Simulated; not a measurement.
# B₂H₂ (singlet): correlated methods under varied settings at scale of all distances = 1.489

What do other methods and options give for B₂H₂ (singlet) at this geometry, and how long do they take?

Method: the settings change from run to run; program: unnamed code, Gaussian basis.

12 further runs of the same task are left out: 10 that didn't finish, 2 set aside as unsound or not needed.

## 1. The geometry

The geometry derives from a PBE0/def2-TZVP stationary point (not a proven minimum). All distances are scaled together.

4 atoms, charge 0, spin multiplicity 1.

Atoms are counted from 1 here; the program's logs count them from 0.

No contacts short enough for the rule that draws bonds.

## 2. MRCISD+Q(relaxed)(4,2)/6-31G

The input, in.yaml:

```yaml
crystal:
  periodic: [false, false, false]
  atoms:
    - {symbol: B, position_ang: [0.000000, 0.000000, 1.135392]}
    - {symbol: B, position_ang: [0.000000, 0.000000, -1.135392]}
    - {symbol: H, position_ang: [0.000000, 0.000000, 2.886060]}
    - {symbol: H, position_ang: [0.000000, 0.000000, -2.886060]}
basis:
  gaussian: {orbitals: 6-31G}
correlation: {method: fic_mrcisd_q_relaxed, electrons: valence, active_space: {window: {electrons: 4, orbitals: 2}}}
scf: {lower_state_search: light}
```

Run with:

```
$ dft run in.yaml --threads 1 --pin off --events-out ev --progress --plain --max-ram 2393MiB
```

Output:

```text
Functional definition: HF
  name "HF"
  cite "Fock, Z. Phys. 61, 126 (1930) doi:10.1007/BF01340294"
  parent pbe
  exchange = exact_x
  correlation = 0
316 factors; integrals over basis functions are off by at most 2.8e-4 eV
mean field evaluation 1: about -1360.2086 eV, gradient 1.6e1 eV
mean field evaluation 2: about -1360.2097 eV, gradient 1.6e1 eV
mean field evaluation 4: about -1362.0048 eV, gradient 8.7e-1 eV
mean field evaluation 8: about -1362.0097 eV, gradient 4.3e-4 eV
mean field evaluation 16: about -1361.5002 eV, gradient 1.9e-4 eV
mean field evaluation 32: about -1361.5002 eV, gradient 1.2e-6 eV
mean field -1362.00969776 eV, -50.0529331894 hartree, gradient 3.6e-6 eV, S^2 0.000000; 6 other end points of the search recorded, 0 dependent functions left out; unrestricted orbitals would lower it
reference -1362.00969776 eV, -50.0529331894 hartree; 6, 6 occupied and 16, 16 virtual orbitals, 316 factors
state -1362.00969776 eV, -50.0529331894 hartree
contracted CI cycle   1: correlation 0.00000000 eV, 0.0000000000 hartree, residual 1.06e1 eV
contracted CI cycle   2: correlation -3.69750005 eV, -0.1358806205 hartree, residual 2.79e0 eV
contracted CI cycle   3: correlation -3.98567735 eV, -0.1464709410 hartree, residual 9.80e-1 eV
contracted CI cycle   4: correlation -4.02809178 eV, -0.1480296427 hartree, residual 5.40e-1 eV
contracted CI cycle   5: correlation -4.04359230 eV, -0.1485992764 hartree, residual 4.60e-1 eV
contracted CI cycle   6: correlation -4.05602865 eV, -0.1490563036 hartree, residual 4.30e-1 eV
contracted CI cycle   7: correlation -4.06412779 eV, -0.1493539414 hartree, residual 2.65e-1 eV
contracted CI cycle   8: correlation -4.06670444 eV, -0.1494486316 hartree, residual 1.41e-1 eV
contracted CI cycle   9: correlation -4.06739052 eV, -0.1494738445 hartree, residual 6.07e-2 eV
contracted CI cycle  10: correlation -4.06749639 eV, -0.1494777351 hartree, residual 2.10e-2 eV
contracted CI cycle  11: correlation -4.06750770 eV, -0.1494781510 hartree, residual 8.34e-3 eV
contracted CI cycle  12: correlation -4.06750960 eV, -0.1494782208 hartree, residual 3.23e-3 eV
contracted CI cycle  13: correlation -4.06750991 eV, -0.1494782320 hartree, residual 1.43e-3 eV
contracted CI cycle  14: correlation -4.06750996 eV, -0.1494782341 hartree, residual 6.15e-4 eV
contracted CI cycle  15: correlation -4.06750997 eV, -0.1494782345 hartree, residual 2.57e-4 eV
contracted CI cycle  16: correlation -4.06750998 eV, -0.1494782346 hartree, residual 1.65e-4 eV
contracted CI cycle  17: correlation -4.06750998 eV, -0.1494782346 hartree, residual 1.50e-4 eV
contracted CI cycle  18: correlation -4.06750998 eV, -0.1494782347 hartree, residual 1.07e-4 eV
contracted CI cycle  19: correlation -4.06750998 eV, -0.1494782347 hartree, residual 5.82e-5 eV
contracted CI cycle  20: correlation -4.06750998 eV, -0.1494782347 hartree, residual 2.90e-5 eV
state -1362.00969776 eV, -50.0529331894 hartree; corrected -1367.12412883 eV, -50.2408850643 hartree
state -1361.50023627 eV, -50.0342108250 hartree
contracted CI cycle   1: correlation 0.00000000 eV, 0.0000000000 hartree, residual 1.19e1 eV
contracted CI cycle   2: correlation -4.20468633 eV, -0.1545193728 hartree, residual 3.37e0 eV
contracted CI cycle   3: correlation -4.69709177 eV, -0.1726149386 hartree, residual 1.39e0 eV
contracted CI cycle   4: correlation -4.78931571 eV, -0.1760041059 hartree, residual 7.14e-1 eV
contracted CI cycle   5: correlation -4.81014453 eV, -0.1767695509 hartree, residual 3.30e-1 eV
contracted CI cycle   6: correlation -4.81364805 eV, -0.1768983031 hartree, residual 1.33e-1 eV
contracted CI cycle   7: correlation -4.81436127 eV, -0.1769245135 hartree, residual 6.77e-2 eV
contracted CI cycle   8: correlation -4.81462651 eV, -0.1769342608 hartree, residual 5.61e-2 eV
contracted CI cycle   9: correlation -4.81476062 eV, -0.1769391891 hartree, residual 3.72e-2 eV
contracted CI cycle  10: correlation -4.81481048 eV, -0.1769410216 hartree, residual 2.02e-2 eV
contracted CI cycle  11: correlation -4.81482534 eV, -0.1769415675 hartree, residual 1.04e-2 eV
contracted CI cycle  12: correlation -4.81482836 eV, -0.1769416788 hartree, residual 5.04e-3 eV
contracted CI cycle  13: correlation -4.81482912 eV, -0.1769417066 hartree, residual 2.25e-3 eV
contracted CI cycle  14: correlation -4.81482930 eV, -0.1769417132 hartree, residual 1.07e-3 eV
contracted CI cycle  15: correlation -4.81482935 eV, -0.1769417150 hartree, residual 7.49e-4 eV
state -1361.50023627 eV, -50.0342108250 hartree; corrected -1367.56212792 eV, -50.2569812343 hartree
state -1361.50023627 eV, -50.0342108250 hartree; corrected -1367.56212792 eV, -50.2569812343 hartree
WARN: 2 active orbitals are nearly empty or full. The corrections depend on them more than the energy does, and are more stable in an active space without them
WARN: the results are in doubt because another end's mean lies 0.509 eV lower, and its corrected mean 0.438 eV higher
Total energy: -1367.56212792 eV, -50.2569812343 hartree
In doubt: another end's mean lies 0.509 eV lower, and its corrected mean 0.438 eV higher
```

It took 2.2 s on 1 thread of Intel Xeon at 2.50GHz, shared host.

From the report: 1 determinant; active occupations 2.00, 2.00. The program marks this result as in doubt; its last lines say why.

## 3. MRCISD+Q(2,9)/6-31G

The input, in.yaml:

```yaml
crystal:
  periodic: [false, false, false]
  atoms:
    - {symbol: B, position_ang: [0.000000, 0.000000, 1.135392]}
    - {symbol: B, position_ang: [0.000000, 0.000000, -1.135392]}
    - {symbol: H, position_ang: [0.000000, 0.000000, 2.886060]}
    - {symbol: H, position_ang: [0.000000, 0.000000, -2.886060]}
basis:
  gaussian: {orbitals: 6-31G, fitting: {mean_field: def2-universal-jkfit}}
hamiltonian: {pseudopotentials: {relativity: none}}
correlation: {method: fic_mrcisd_q, electrons: outside_noble_gas, active_space: {window: {electrons: 2, orbitals: 9}, states: [{multiplicity: 1, weights: [1, 1, 1]}], root: 1}}
```

Launched as before.

Output:

```text
Functional definition: HF
  name "HF"
  cite "Fock, Z. Phys. 61, 126 (1930) doi:10.1007/BF01340294"
  parent pbe
  exchange = exact_x
  correlation = 0
186 factors; integrals over basis functions are off by at most 1.2e-1 eV
mean field evaluation 1: about -1360.2110 eV, gradient 1.6e1 eV
mean field evaluation 2: about -1361.9426 eV, gradient 4.0e0 eV
mean field evaluation 4: about -1362.0112 eV, gradient 9.1e-2 eV
mean field evaluation 8: about -1361.4969 eV, gradient 8.5e-1 eV
mean field evaluation 16: about -1361.8582 eV, gradient 1.8e0 eV
mean field -1362.01124145 eV, -50.0529899190 hartree, gradient 2.2e-6 eV, S^2 0.000000; 6 other end points of the search recorded, 0 dependent functions left out; unrestricted orbitals would lower it
reference -1362.01124145 eV, -50.0529899190 hartree; 6, 6 occupied and 16, 16 virtual orbitals, 186 factors
state -1363.27295467 eV, -50.0993570245 hartree
state -1363.27295467 eV, -50.0993570245 hartree
state -1363.15718905 eV, -50.0951027166 hartree
contracted CI cycle   1: correlation 0.00000000 eV, 0.0000000000 hartree, residual 1.05e1 eV
contracted CI cycle   2: correlation -3.12729074 eV, -0.1149258149 hartree, residual 3.45e0 eV
contracted CI cycle   3: correlation -3.57971973 eV, -0.1315522737 hartree, residual 1.39e0 eV
contracted CI cycle   4: correlation -3.63352184 eV, -0.1335294647 hartree, residual 4.78e-1 eV
contracted CI cycle   5: correlation -3.64049623 eV, -0.1337857689 hartree, residual 1.98e-1 eV
contracted CI cycle   6: correlation -3.64182326 eV, -0.1338345364 hartree, residual 9.80e-2 eV
contracted CI cycle   7: correlation -3.64215923 eV, -0.1338468830 hartree, residual 5.35e-2 eV
contracted CI cycle   8: correlation -3.64224233 eV, -0.1338499369 hartree, residual 2.23e-2 eV
contracted CI cycle   9: correlation -3.64225323 eV, -0.1338503375 hartree, residual 7.34e-3 eV
contracted CI cycle  10: correlation -3.64225429 eV, -0.1338503765 hartree, residual 2.51e-3 eV
contracted CI cycle  11: correlation -3.64225445 eV, -0.1338503823 hartree, residual 8.62e-4 eV
contracted CI cycle   1: correlation 0.00000000 eV, 0.0000000000 hartree, residual 1.05e1 eV
contracted CI cycle   2: correlation -3.12729074 eV, -0.1149258149 hartree, residual 3.45e0 eV
contracted CI cycle   3: correlation -3.57971973 eV, -0.1315522737 hartree, residual 1.39e0 eV
contracted CI cycle   4: correlation -3.63352184 eV, -0.1335294647 hartree, residual 4.78e-1 eV
contracted CI cycle   5: correlation -3.64049623 eV, -0.1337857689 hartree, residual 1.98e-1 eV
contracted CI cycle   6: correlation -3.64182326 eV, -0.1338345364 hartree, residual 9.80e-2 eV
contracted CI cycle   7: correlation -3.64215923 eV, -0.1338468830 hartree, residual 5.35e-2 eV
contracted CI cycle   8: correlation -3.64224233 eV, -0.1338499369 hartree, residual 2.23e-2 eV
contracted CI cycle   9: correlation -3.64225323 eV, -0.1338503375 hartree, residual 7.34e-3 eV
contracted CI cycle  10: correlation -3.64225429 eV, -0.1338503765 hartree, residual 2.51e-3 eV
contracted CI cycle  11: correlation -3.64225445 eV, -0.1338503823 hartree, residual 8.62e-4 eV
state -1363.27295467 eV, -50.0993570245 hartree; corrected -1367.51514831 eV, -50.2552547653 hartree
state -1363.27295467 eV, -50.0993570245 hartree; corrected -1367.51514831 eV, -50.2552547653 hartree
contracted CI cycle   1: correlation 0.00000000 eV, 0.0000000000 hartree, residual 1.07e1 eV
contracted CI cycle   2: correlation -3.25679288 eV, -0.1196849307 hartree, residual 3.46e0 eV
contracted CI cycle   3: correlation -3.68115793 eV, -0.1352800588 hartree, residual 1.43e0 eV
contracted CI cycle   4: correlation -3.73531729 eV, -0.1372703786 hartree, residual 5.06e-1 eV
contracted CI cycle   5: correlation -3.74254529 eV, -0.1375360027 hartree, residual 2.00e-1 eV
contracted CI cycle   6: correlation -3.74374308 eV, -0.1375800204 hartree, residual 9.93e-2 eV
contracted CI cycle   7: correlation -3.74403151 eV, -0.1375906203 hartree, residual 5.20e-2 eV
contracted CI cycle   8: correlation -3.74411454 eV, -0.1375936716 hartree, residual 2.43e-2 eV
contracted CI cycle   9: correlation -3.74412937 eV, -0.1375942164 hartree, residual 8.60e-3 eV
contracted CI cycle  10: correlation -3.74413097 eV, -0.1375942754 hartree, residual 2.61e-3 eV
contracted CI cycle  11: correlation -3.74413114 eV, -0.1375942815 hartree, residual 8.59e-4 eV
state -1363.15718905 eV, -50.0951027166 hartree; corrected -1367.50998848 eV, -50.2550651452 hartree
Total energy: -1367.51514831 eV, -50.2552547653 hartree
```

It took 14 s on 1 thread of Intel Xeon at 2.50GHz, shared host; peak memory 0.31 GiB.


[end of part 1 of 2]
